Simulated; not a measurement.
In LDA (plane waves, PAW), CsBr in the CsCl type structure (Pm-3m) relaxes to a = 4.140 Å. Cs has 8 nearest neighbours from 3.59 Å (cubic); Br has 8 nearest neighbours from 3.59 Å (cubic). Against the elements it lies at -1.84 eV/atom, with no fitted shifts.

The Kohn–Sham gap is 4.53 eV (direct). The valence maximum lies at Γ and the conduction minimum at Γ.

The bulk modulus is 21.1 GPa.

Measured, for comparison: gap (eV) 7.30 [temperature not stated; as given in arXiv:cond-mat/9809176] against 4.53 (no spin–orbit coupling); ΔH_f (eV/atom) -2.10 [room temperature; 298 K; as given in Amanda Wang, Ryan Kingsbury, Matthew McDermott et al., Scientific Reports (2021), doi:10.1038/s41598-021-94550-5] against -1.84. The calculation is for a static lattice.

The LDA relaxation kept the symmetry of its start. The references are the lowest solids computed at this level, not always the standard phases. Scalar-relativistic: spin–orbit coupling is off unless named, which matters more the heavier the elements.

Potentials: the later of the program's two PAW sets.
